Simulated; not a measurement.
**Ta, first-principles data**

Ta:
```cif
data_Ta2
_chemical_formula_sum 'Ta2'
_space_group_name_H-M_alt 'Im-3m'
_space_group_IT_number 229
_space_group_name_Hall '-I 4 2 3'
_cell_length_a 3.28140
_cell_length_b 3.28140
_cell_length_c 3.28140
_cell_angle_alpha 90.000
_cell_angle_beta 90.000
_cell_angle_gamma 90.000
loop_
_atom_site_label
_atom_site_type_symbol
_atom_site_symmetry_multiplicity
_atom_site_Wyckoff_symbol
_atom_site_fract_x
_atom_site_fract_y
_atom_site_fract_z
_atom_site_occupancy
Ta1 Ta 2 a 0.00000 0.00000 0.00000 1
```
(The calculation used a cell of 1 atom; values per cell refer to that cell.)

Space group Im-3m (No. 229), bcc (W type); conventional cell a = b = c = 3.2814 Å, α = β = γ = 90.00°.

Method: plane-wave PAW PBEsol. The cell and atoms are relaxed at this level. Other levels are named where they apply.

**Cell and energy**

```yaml
volume_per_atom: 17.67 Å³
density: 17.01 g/cm³
```

**Electronic structure**

```yaml
electronic_character: metallic (no gap)
Density of states at the Fermi level: 1.3 states/eV per atom (mean over ±0.08 eV)
Gap with spin–orbit coupling: none (metallic)
```

**Mechanics**

```yaml
Bulk modulus (Birch–Murnaghan fit): 210 GPa
Pressure derivative B′: 3.9
Elastic constants (relaxed ions, GPa): C11 = 286, C12 = 168, C44 = 74.7
mechanical_stability: stable (all eigenvalues of C positive)
hill_bulk_and_shear_moduli: 207 and 67.9 GPa
Young's modulus: 184 GPa
Poisson's ratio: 0.35
debye_temperature_from_the_elastic_constants: 257 K
```

Measured values beside these (the calculation is for a static lattice, so differences also hold thermal and zero-point effects unless the basis says static lattice):

```tsv
quantity	measured	PBEsol	basis and source
a (Å)	3.299	3.281	static lattice; 0 K; static lattice: zero-point anharmonic expansion removed; as given in Daniel Mejia-Rodriguez, S. B. Trickey, Physical review. B. (2018), arXiv:1807.09216
B₀ (GPa)	198	210	static lattice; 0 K; corrected for temperature and zero-point phonon effects; as given in H. Levämäki, M. P. J. Punkkinen, K. Kokko et al., Physical Review B (2014), arXiv:1402.3671
C11 (GPa)	266	286	0 K or low temperature; 0 K; extrapolated to 0 K; zero-point effects included; as given in Rui Wang, Xiaoxiao Ma, Linfeng Zhang et al., Physical Review Materials (2022), arXiv:2209.12322
C12 (GPa)	158	168	0 K or low temperature; 0 K; extrapolated to 0 K; zero-point effects included; as given in Rui Wang, Xiaoxiao Ma, Linfeng Zhang et al., Physical Review Materials (2022), arXiv:2209.12322
C44 (GPa)	87.4	74.7	0 K or low temperature; 0 K; extrapolated to 0 K; zero-point effects included; as given in Rui Wang, Xiaoxiao Ma, Linfeng Zhang et al., Physical Review Materials (2022), arXiv:2209.12322
```

The PBEsol relaxation kept the symmetry of its start. The run is not spin-polarised. As this level gives no gap, shear constants depend on the k-mesh and smearing (Fermi–Dirac, 0.1 eV here). Scalar-relativistic: spin–orbit coupling is off unless named, which matters more the heavier the elements.

Potentials: the earlier of the program's two PAW sets. The files were generated under PBE; for other functionals the program regenerates the frozen cores, and for LDA and PBEsol the local potential too.
